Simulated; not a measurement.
CdO:
```cif
data_Cd4O4
_chemical_formula_sum 'Cd4 O4'
_space_group_name_H-M_alt 'Fm-3m'
_space_group_IT_number 225
_space_group_name_Hall '-F 4 2 3'
_cell_length_a 4.69019
_cell_length_b 4.69019
_cell_length_c 4.69019
_cell_angle_alpha 90.000
_cell_angle_beta 90.000
_cell_angle_gamma 90.000
loop_
_atom_site_label
_atom_site_type_symbol
_atom_site_symmetry_multiplicity
_atom_site_Wyckoff_symbol
_atom_site_fract_x
_atom_site_fract_y
_atom_site_fract_z
_atom_site_occupancy
Cd1 Cd 4 a 0.00000 0.00000 0.00000 1
O1 O 4 b 0.50000 0.50000 0.50000 1
```
(The calculation used a cell of 2 atoms; values per cell refer to that cell.)

Relaxed with PBEsol.

Problem. Which orbitals make up the states near the Fermi level at the PBEsol level (PAW)?

Solution. Within 0.5 eV of the Fermi level: O 2p 84 %, Cd 4d 14 %. Projections are on Löwdin-orthogonalised atomic valence shells; empty p or d shells of many metals are not among them.

Problem. Tabulate the density of states.

Solution. States/eV per cell of 2 atoms, in 0.25 eV bins, energy from the Fermi level.

```csv
E (eV),total,Cd 4d,O 2p,Cd 5s
-7.85,0.00,0.00,0.00,0.00
-7.60,0.60,0.43,0.11,0.06
-7.35,3.00,2.37,0.47,0.16
-7.10,9.21,8.06,1.00,0.11
-6.85,7.35,6.60,0.68,0.03
-6.60,3.43,3.16,0.24,0.01
-6.35,4.72,4.58,0.11,0.00
-6.10,10.37,10.19,0.10,0.00
-5.85,1.30,1.20,0.03,0.00
-5.60,0.02,0.02,0.00,0.00
-5.35,0.00,0.00,0.00,0.00
-5.10,0.00,0.00,0.00,0.00
-4.85,0.00,0.00,0.00,0.00
-4.60,0.00,0.00,0.00,0.00
-4.35,0.05,0.00,0.04,0.00
-4.10,0.17,0.02,0.13,0.00
-3.85,1.81,0.41,1.00,0.33
-3.60,3.25,0.61,1.88,0.62
-3.35,1.94,0.32,1.11,0.39
-3.10,0.47,0.05,0.26,0.10
-2.85,0.75,0.07,0.54,0.08
-2.60,1.00,0.08,0.81,0.05
-2.35,1.14,0.08,0.97,0.02
-2.10,1.27,0.10,1.09,0.02
-1.85,1.57,0.14,1.33,0.04
-1.60,1.85,0.16,1.60,0.03
-1.35,1.91,0.16,1.65,0.03
-1.10,1.59,0.17,1.34,0.02
-0.85,1.49,0.18,1.26,0.01
-0.60,1.46,0.19,1.23,0.01
-0.35,1.45,0.20,1.22,0.00
-0.10,0.85,0.12,0.71,0.00
0.15,0.01,0.00,0.00,0.01
0.40,0.02,0.00,0.01,0.01
0.65,0.02,0.00,0.01,0.01
0.90,0.03,0.00,0.01,0.01
1.15,0.04,0.00,0.02,0.02
1.40,0.05,0.00,0.02,0.02
1.65,0.06,0.00,0.02,0.03
1.90,0.08,0.00,0.03,0.04
2.15,0.09,0.00,0.04,0.04
2.40,0.11,0.00,0.04,0.05
2.65,0.13,0.00,0.05,0.06
2.90,0.15,0.00,0.06,0.07
3.15,0.18,0.00,0.07,0.09
3.40,0.22,0.00,0.08,0.11
3.65,0.26,0.00,0.09,0.13
3.90,0.38,0.00,0.10,0.21
4.15,0.60,0.00,0.14,0.35
4.40,0.74,0.00,0.15,0.41
4.65,0.72,0.00,0.15,0.40
```

The cell was relaxed with PBEsol under the symmetry of its start; of distortions, only those at the zone centre were tested. The measured gap is 0.84 eV (lower of two indirect gaps; 0 K or low temperature; 100 K; as given in E. Menéndez-Proupin, G. Gutiérrez, E. Palmero et al., Physical Review B (2004), arXiv:cond-mat/0405700), which this level misses. Scalar-relativistic: spin–orbit coupling is off unless named, which matters more the heavier the elements.

Potentials: the later of the program's two PAW sets.
